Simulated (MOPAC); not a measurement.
Input file for MOPAC: PM3 on CH2O2 (SMILES O=CO).

```
PM3 1SCF PRECISE CHARGE=0 THREADS=1
CH2O2

O      1.12679605 1    -0.20599541 1     2.58091528 1
C      0.23637730 1    -0.07718064 1     3.38703659 1
O     -1.02757544 1     0.22407504 1     3.11447779 1
H      0.37877713 1    -0.19888074 1     4.46641078 1
H     -1.14454484 1     0.33084237 1     2.14873161 1
```

The log:

```
*******************************************************************************
 **                                                                           **
 **                              MOPAC v23.2.5                                **
 **                                                                           **
 *******************************************************************************
 ** MOPAC's Digital Object Identifier: https://doi.org/10.5281/zenodo.6511958 **
 **                                                                           **
 ** Please cite the open-source release paper for use of this MOPAC version:  **
 ** J. E. Moussa and J. J. P. Stewart (2026)                                  **
 ** MOPAC: An open-source semiempirical molecular orbital program             **
 ** J. Open Source Softw., 11(119), 8025, https://doi.org/10.21105/joss.08025 **
 *******************************************************************************

                              PM3 CALCULATION RESULTS

 *******************************************************************************
 *  PM3        - The PM3 Hamiltonian to be used
 *
 *
 *
 *                 CHARGE ON SYSTEM = 0
 *
 *
 *
 *  PRECISE    - TIGHTER CRITERIA TO BE USED
 *  1SCF       - DO 1 SCF AND THEN STOP
 *  THREADS=1  - MULTI-THREADING NOT USED
 *  T=         - A TIME OF 172800.0 SECONDS REQUESTED
 *  DUMP=N     - RESTART FILE WRITTEN EVERY 7200.0 SECONDS REQUESTED
 *******************************************************************************
PM3 1SCF PRECISE CHARGE=0 THREADS=1
 CH2O2

   ATOM   CHEMICAL          X               Y               Z
  NUMBER   SYMBOL      (ANGSTROMS)     (ANGSTROMS)     (ANGSTROMS)

     1       O          1.12679605  *  -0.20599541  *   2.58091528  *
     2       C          0.23637730  *  -0.07718064  *   3.38703659  *
     3       O         -1.02757544  *   0.22407504  *   3.11447779  *
     4       H          0.37877713  *  -0.19888074  *   4.46641078  *
     5       H         -1.14454484  *   0.33084237  *   2.14873161  *



          CARTESIAN COORDINATES

    NO.       ATOM           X           Y           Z

     1         O          1.1268     -0.2060      2.5809
     2         C          0.2364     -0.0772      3.3870
     3         O         -1.0276      0.2241      3.1145
     4         H          0.3788     -0.1989      4.4664
     5         H         -1.1445      0.3308      2.1487

  H: (PM3): J. J. P. STEWART, J. COMP. CHEM. 10, 209 (1989).
  C: (PM3): J. J. P. STEWART, J. COMP. CHEM. 10, 209 (1989).
  O: (PM3): J. J. P. STEWART, J. COMP. CHEM. 10, 209 (1989).

           Empirical Formula: C H2 O2  =     5 atoms



      MOLECULAR POINT GROUP   :   Cs


      RHF CALCULATION, NO. OF DOUBLY OCCUPIED LEVELS = 9


 -------------------------------------------------------------------------------
 PM3 1SCF PRECISE CHARGE=0 THREADS=1
 CH2O2



     1SCF WAS SPECIFIED, SO BFGS WAS NOT USED
     SCF FIELD WAS ACHIEVED


                              PM3 CALCULATION
                                                       MOPAC v23.2.5 Linux




          FINAL HEAT OF FORMATION =        -91.99747 KCAL/MOL =    -384.91739 KJ/MOL


          COSMO AREA              =         70.96 SQUARE ANGSTROMS
          COSMO VOLUME            =         52.05 CUBIC ANGSTROMS

          IONIZATION POTENTIAL    =         11.485689 EV
          HOMO LUMO ENERGIES (EV) =        -11.486  1.018
          NO. OF FILLED LEVELS    =          9
          MOLECULAR WEIGHT        =         46.0256         POINT GROUP:  Cs

          MOLECULAR DIMENSIONS (Angstroms)

            Atom       Atom       Distance
            H     5    H     4     2.82361
            O     3    O     1     2.11257
            O     3    H     4     0.00013


          SCF CALCULATIONS        =          1





   ATOM   CHEMICAL          X               Y               Z
  NUMBER   SYMBOL      (ANGSTROMS)     (ANGSTROMS)     (ANGSTROMS)

     1       O          1.12679605  *  -0.20599541  *   2.58091528  *
     2       C          0.23637730  *  -0.07718064  *   3.38703659  *
     3       O         -1.02757544  *   0.22407504  *   3.11447779  *
     4       H          0.37877713  *  -0.19888074  *   4.46641078  *
     5       H         -1.14454484  *   0.33084237  *   2.14873161  *

                             CARTESIAN COORDINATES

   1    O        1.126796050    -0.205995410     2.580915280
   2    C        0.236377300    -0.077180640     3.387036590
   3    O       -1.027575440     0.224075040     3.114477790
   4    H        0.378777130    -0.198880740     4.466410780
   5    H       -1.144544840     0.330842370     2.148731610


           Empirical Formula: C H2 O2  =     5 atoms



      MOLECULAR POINT GROUP   :   Cs


                  EIGENVALUES
 -39.96090 -36.10786 -23.63084 -18.46498 -18.18250 -15.99662 -14.53167 -12.41995
 -11.48569   1.01847   2.11924   3.64143   4.64107   6.94612


              NET ATOMIC CHARGES AND DIPOLE CONTRIBUTIONS

  ATOM NO.   TYPE          CHARGE      No. of ELECS.   s-Pop       p-Pop
    1          O          -0.393015        6.3930     1.86468     4.52833
    2          C           0.381721        3.6183     1.17256     2.44572
    3          O          -0.293954        6.2940     1.80162     4.49234
    4          H           0.089381        0.9106     0.91062
    5          H           0.215866        0.7841     0.78413
 DIPOLE           X         Y         Z       TOTAL
 POINT-CHG.    -1.267     0.189     1.086     1.679
 HYBRID        -0.100     0.054    -0.379     0.396
 SUM           -1.367     0.242     0.707     1.558


          ATOMIC ORBITAL ELECTRON POPULATIONS

     Atom    s        px        py        pz
    1  O   1.86468   1.48173   1.43450   1.61210
    2  C   1.17256   0.80080   0.72382   0.92109
    3  O   1.80162   1.32402   1.82912   1.33919
    4  H   0.91062
    5  H   0.78413

 **********************
 *                    *
 * JOB ENDED NORMALLY *
 *                    *
 **********************




 == MOPAC DONE ==
```

The run finished.

Cost: around 0.020 core-seconds (rough).
